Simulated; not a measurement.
# BO (quartet): trial inputs and their diagnosis at distance B1–O2 = 1.248 Å

2 inputs are run for BO (quartet) as typed; the log has to tell whether the result can be used and what must change.

Program: an electronic-structure code, Gaussian basis. Level of theory: the settings change from run to run. These are calculated values, not measurements.

21 further runs of the same task are left out: 15 that didn't finish, 6 set aside as unsound or not needed.

### Step 1. The geometry

The geometry derives from a PBE0/def2-TZVP stationary point (not a proven minimum). One bond is set to the value named and the two fragments are kept rigid.

2 atoms, charge 0, spin multiplicity 4.

Atoms are counted from 1 here; the program's logs count them from 0.

Bond lengths: B1–O2 1.248 Å.

### Step 2. Try 1

File in.yaml:

```yaml
crystal:
  periodic: [false, false, false]
  atoms:
    - {symbol: B, position_ang: [0.000000, 0.000000, 0.000000]}
    - {symbol: O, position_ang: [0.000000, 0.000000, 1.248000]}
basis:
  gaussian: {orbitals: x2c-TZVPPall}
magnetization: {spin_polarized: false, initial_magnetization: 3}
correlation: {method: ccsd, electrons: outside_noble_gas}
frozen_core: true
output: {forces: true}
```

Launch:

```sh
> dft run in.yaml --threads 1 --pin off --events-out ev --progress --plain --max-ram 2393MiB
```

The log of the run:

```text
Error: YAML parse error: error: line 10 column 1: unknown field `frozen_core`, expected one of crystal, accuracy, basis, kpoints, hamiltonian, magnetization, projection, total_charge, correlation, batch, efield, external_charges, scf, relax, neb, saddle, md, ramp, phonons, dielectric, real_time, elastic, magnetic_configurations, gw, evaluate, workflow, output, checkpoint, execution
  --> <input>:10:1
   |
 8 | magnetization: {spin_polarized: false, initial_magnetization: 3}
 9 | correlation: {method: ccsd, electrons: outside_noble_gas}
10 | frozen_core: true
   | ^ unknown field `frozen_core`, expected one of crystal, accuracy, basis, kpoints, hamiltonian, magnetization, projection, total_charge, correlation, batch, efield, external_charges, scf, relax, neb, saddle, md, ramp, phonons, dielectric, real_time, elastic, magnetic_configurations, gw, evaluate, workflow, output, checkpoint, execution
11 | output: {forces: true}
   |
```

Run time: 0.03 s. Hardware: 1 thread of Arm Neoverse V2, shared host.

**Diagnosis.** The run was refused. The input holds a key that the program doesn't read here. To mend it, remove it or spell it as the reference does.

### Step 3. Try 2

File in.yaml:

```yaml
crystal:
  periodic: [false, false, false]
  atoms:
    - {symbol: B, position_ang: [0.000000, 0.000000, 0.000000]}
    - {symbol: O, position_ang: [0.000000, 0.000000, 1.248000]}
basis:
  gaussian: {orbitals: 6-31G}
magnetization: {spin_polarized: false, initial_magnetization: 3}
correlation: {method: ccsd_t, frozen_orbitals: {B: 20}}
accuracy: high
```

Same command.

The log of the run:

```text
Functional definition: HF
  name "HF"
  cite "Fock, Z. Phys. 61, 126 (1930) doi:10.1007/BF01340294"
  parent pbe
  exchange = exact_x
  correlation = 0
Error: "frozen_orbitals" has no count for O
```

Run time: 0.03 s. Hardware: 1 thread of Arm Neoverse V2, shared host.

**Diagnosis.** The run was refused. The frozen-orbital counts are incomplete or too large. Fix: leave frozen_orbitals out, or give each element a count that its core has.

### Step 4. How the runs ended

```tsv
try	level	ended	cause	time
1	CCSD on ROHF/x2c-TZVPPall	refused	the input holds a key that the program doesn't read here	0.03 s
2	CCSD(T) on ROHF/6-31G	refused	the frozen-orbital counts are incomplete or too large	0.03 s
```

2 refused.
